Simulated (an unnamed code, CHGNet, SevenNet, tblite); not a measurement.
Ladder of methods for the elastic constant C44 of rock-salt AgBr

Reference value: 7.7 GPa (measured, 195 K, no zero-point or thermal correction; as tabulated in Jochym and Parlinski (2001), arXiv:1301.6254).

```tsv
level (code)	value (GPa)	cell (Å³/atom)	difference (%)
GFN1-xTB (tblite)	5.3	25.17	-31
GFN2-xTB (tblite)	37.2	24.28	+383
CHGNet 0.3.0 (CHGNet)	4.4	25.33	-43
SevenNet-0 (SevenNet)	8.5	25.08	+10.4
LDA (unnamed code)	7.4	21.76	-3.9
PBE (unnamed code)	7.5	24.91	-2.6
PBEsol (unnamed code)	6.9	22.84	-10.4
HSE06 (unnamed code)	8.3	24.78	+7.8
PBE0 (unnamed code)	8.3	24.71	+7.8
```

The reference is not for a static lattice or low temperature, so close values are not ranked against it. Off by more than 25 % (a bound picked here): GFN1-xTB (-31 %), GFN2-xTB (+383 %), CHGNet 0.3.0 (-43 %).

The reference has no zero-point or thermal correction, while the calculations are for a static lattice, so the differences are not the levels' errors alone. A static lattice is as a rule stiffer than a warm one, by over a tenth in soft solids.  GFN1-xTB, GFN2-xTB: the method was fitted mainly to molecules. GFN1-xTB, GFN2-xTB: the run uses a supercell at the zone centre in place of a k mesh. Each level is taken at its own relaxed cell. K meshes differ between the levels. The unnamed code's density-functional and Hartree–Fock values are scalar-relativistic unless marked +SOC, with PAW data made under PBE.

Machine-learned potentials (CHGNet 0.3.0, SevenNet-0) are trained on DFT data, which may include these solids.

Differences are worked out from the printed values.

The unnamed code is a program for electronic structure.
